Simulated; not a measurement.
# Bulk modulus B0 of elemental metals

Method: PBE (plane waves, PAW). References are measured values corrected to a static lattice. The table is a random draw of 8 from 35 solids with such references.

Values in GPa.

| solid | reference | PBE | error (%) |
|---|---|---|---|
| hcp Tc | 303 | 300 | -1.0 |
| fcc Rh | 271 (271–289) | 257 | -5.2 |
| fcc Cu | 144 | 141 | -2.1 |
| fcc Sr | 12.5 | 11.6 | -7.2 |
| fcc Ag | 110 (104–111) | 91.5 | -16.8 |
| bcc K | 3.75 | 3.58 | -4.5 |
| hcp Hf | 110 | 107 | -2.7 |
| bcc Na | 7.9 | 7.77 | -1.6 |

Over these 8 solids the mean error is -5.1 %, the mean absolute error 5.1 % (median 3.6 %), and the worst case fcc Ag at -16.8 %; the value is too low in 8 of 8 cases. Over all 35, from unrounded values, the mean error is -5.9 % and the mean absolute error 8.4 % (median 5.3 %). Caveats on values not shown: the cell is over a tenth larger than the published one (another phase or state, or a fault of the published cell, is possible) (1).

All these references are brought to a static lattice.

Spin–orbit coupling is left out, also for the solids with elements from indium on (hcp Hf); its size isn't shown.

In the program's fits of the non-cubic solids, shape and atoms are relaxed at each volume.

Brackets give the range of the sources taken for a reference, where it is wide; it can hold other temperatures.

Differences are worked out from the printed values.

Each level is taken at its own relaxed cell. The program's density-functional and Hartree–Fock values are scalar-relativistic unless marked +SOC, with PAW data made under PBE.

The program's runs of the 8 crystals shown have no spin polarisation; bcc Fe and hcp Co, among the 35, were run ferromagnetic.

Not in this set, of the elemental metals with a reference value in our tables and a result at some level: 6 for sources at odds; 3 for a reference at room or unstated temperature. These can be a level's best or worst cases. Solids without a released value at any level aren't counted. Layered and molecular crystals are counted apart. The metals Ce to Yb are counted apart.

References as tabulated in Levämäki et al. (2014), arXiv:1402.3671; doi:10.1021/acs.jctc.3c00612; Mejia-Rodriguez and Trickey (2018), arXiv:1807.09216.
